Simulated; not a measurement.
For fcc Al, PBE (plane waves, PAW) gives:

```
Property                              Result
------------------------------  ------------
equilibrium lattice constant a       4.040 Å
bulk modulus B0                     76.9 GPa
cohesive energy                 3.43 eV/atom
elastic constant C11                 105 GPa
elastic constant C44                27.7 GPa
Voigt–Reuss–Hill shear modulus      24.3 GPa
```

### Question
What does r²SCAN+rVV10 (PAW) give for the same quantities?

### Answer

- lattice constant a: 3.987 Å (falls by 1.3 %)
- bulk modulus: 93.8 GPa (goes up by 22 %)
- cohesive energy: 3.74 eV/atom (increases by 0.31 eV/atom)
- elastic constant C11: 133 GPa (goes up by 27 %)
- elastic constant C44: 41.5 GPa (grows by 50 %)
- Voigt–Reuss–Hill shear modulus: 36.3 GPa (grows by 49 %)

For comparison: lattice constant a 4.018 Å (measured, static lattice: zero-point anharmonic expansion removed; as tabulated in Mejia-Rodriguez and Trickey (2018), arXiv:1807.09216); bulk modulus 80.8 GPa (measured, corrected for temperature and zero-point phonon effects, our sources range from 77.1 to 82.0; as tabulated in Levämäki et al. (2014), arXiv:1402.3671); cohesive energy 3.43 eV/atom (measured, static lattice: zero-point vibration energy added; as tabulated in Mejia-Rodriguez and Trickey (2018), arXiv:1807.09216); elastic constant C11 114 GPa (measured, 0 K, low-temperature values given for 0 K; zero-point effects included; as tabulated in Li et al. (2021), arXiv:2102.01972); elastic constant C44 31.6 GPa (measured, 0 K, low-temperature values given for 0 K; zero-point effects included; as tabulated in Li et al. (2021), arXiv:2102.01972).

Changes are worked out from the printed values.

Unless a cell is named, each level is at its own relaxed cell (PBE 16.48, r²SCAN+rVV10 15.84 Å³/atom).

The program's density-functional and Hartree–Fock values are scalar-relativistic unless marked +SOC, with PAW data made under PBE.
